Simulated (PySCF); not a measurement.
**NClO (nitrosyl chloride) at TPSS/cc-pVTZ**

What is the vertical ionisation energy of NClO (nitrosyl chloride) at TPSS/cc-pVTZ? 

Program for the calculation: PySCF 2.14.0.

1 further run of the same task is left out (set aside as unsound or not needed).

**Experimental background.**

NIST CCCBDB quotes, for the gas: dipole moment 1.9 D.

How close the calculation comes is told below.

### 1 The molecule

The species is NClO (3 atoms), meant as a singlet with charge 0. As SMILES, `O=NCl`. Geometry: relaxed at PBE0-D4/def2-TZVP.

Bond lengths: O1–N2 1.127 Å, N2–Cl3 1.944 Å. Angles: O1–N2–Cl3 113.9°.

### 2 A single-point energy at TPSS/cc-pVTZ

The input, job.py:

```python
# nitrosyl chloride
from pyscf import gto, dft

mol = gto.M(
    atom='''
O      1.000080    -0.338330     0.513880
N      0.052050    -0.599550    -0.035840
Cl    -1.052130     0.937900    -0.478040
''',
    spin=0,
    verbose=3,
    basis='cc-pvtz',
    max_memory=1860,
)

calc0 = dft.RKS(mol)
calc0.xc = 'tpss'
calc0.grids.level = 5
calc0.conv_tol = 1e-10
calc0.kernel()
if not calc0.converged:
    calc0 = calc0.newton().run(calc0.mo_coeff, calc0.mo_occ)

e_final = calc0.e_tot
print('E = %.10f Eh' % e_final)
```

On the command line:

```
$ OMP_NUM_THREADS=1 python job.py
```

Standard output:

```text
converged SCF energy = -590.21126928404
E = -590.2112692840 Eh
```

It took 23 s on 1 thread of Arm Neoverse V1, shared host; peak memory 0.48 GiB.

### 3 The doublet cation

The input, run.py:

```python
from pyscf import gto, dft

mol = gto.M(
    atom='''
O      1.000080    -0.338330     0.513880
N      0.052050    -0.599550    -0.035840
Cl    -1.052130     0.937900    -0.478040
''',
    max_memory=1860,
    spin=1,
    basis='cc-pvtz',
    verbose=4,
    charge=1,
)

mf = dft.UKS(mol)
mf.xc = 'tpss'
mf.grids.level = 5
mf.conv_tol = 1e-10
mf.kernel()
if not mf.converged:
    mf = mf.newton().run(mf.mo_coeff, mf.mo_occ)

e_final = mf.e_tot
print('E(%s) = %.9f' % ('TPSS', e_final))
```

On the command line:

```
$ OMP_NUM_THREADS=1 python run.py
```

Standard output:

```text
PySCF version 2.14.0

[INPUT] num. atoms = 3
[INPUT] num. electrons = 31
[INPUT] charge = 1
[INPUT] spin (= nelec alpha-beta = 2S) = 1
[INPUT] symmetry False subgroup None
[INPUT] Mole.unit = angstrom
[INPUT] Symbol           X                Y                Z      unit          X                Y                Z       unit  Magmom
[INPUT]  1 O      1.000080000000  -0.338330000000   0.513880000000 AA    1.889877302655  -0.639351039724   0.971092460891 Bohr   0.0
[INPUT]  2 N      0.052050000000  -0.599550000000  -0.035840000000 AA    0.098360244784  -1.132985297983  -0.067727784304 Bohr   0.0
[INPUT]  3 Cl    -1.052130000000   0.937900000000  -0.478040000000 AA   -1.988237547439   1.772374132230  -0.903364676587 Bohr   0.0

nuclear repulsion = 86.2494625031143
number of shells = 27
number of NR pGTOs = 143
number of NR cGTOs = 94
basis = cc-pvtz
ecp = {}

[... 104 lines left out ...]
converged SCF energy = -589.800770700787  <S^2> = 0.7604153  2S+1 = 2.0103883
E(TPSS) = -589.800770701
```

It took 58 s on 1 thread of Arm Neoverse V1, shared host; peak memory 0.51 GiB.

### 4 Results

At TPSS/cc-pVTZ:

| quantity | value |
| --- | --- |
| singlet NClO: total energy | -590.21127 Eh |
| singlet NClO: dipole moment | 1.75 D |
| singlet NClO: HOMO energy | -7.31 eV |
| singlet NClO: LUMO energy | -4.62 eV |
| singlet NClO: HOMO–LUMO gap | 2.70 eV |
| doublet cation: total energy | -589.80077 Eh |
| doublet cation: HOMO energy (highest over α and β) | -15.77 eV |
| doublet cation: LUMO energy (lowest over α and β) | -15.02 eV |
| doublet cation: ⟨S²⟩ | 0.760 |
| vertical ionisation energy (to the doublet cation) | 11.170 eV |

**Reading.** The vertical ionisation energy comes to 11.17 eV (258 kcal/mol). −ε(HOMO) before ionisation, 7.31 eV, is 3.86 eV below this ionisation energy. At TPSS/cc-pVTZ: Experiment gives 1.90 D for the dipole moment (NIST CCCBDB), so the computed value is 0.15 D (8 %) too low. Mulliken charges (doublet cation) run from +0.28 on O1 to +0.40 on Cl3.
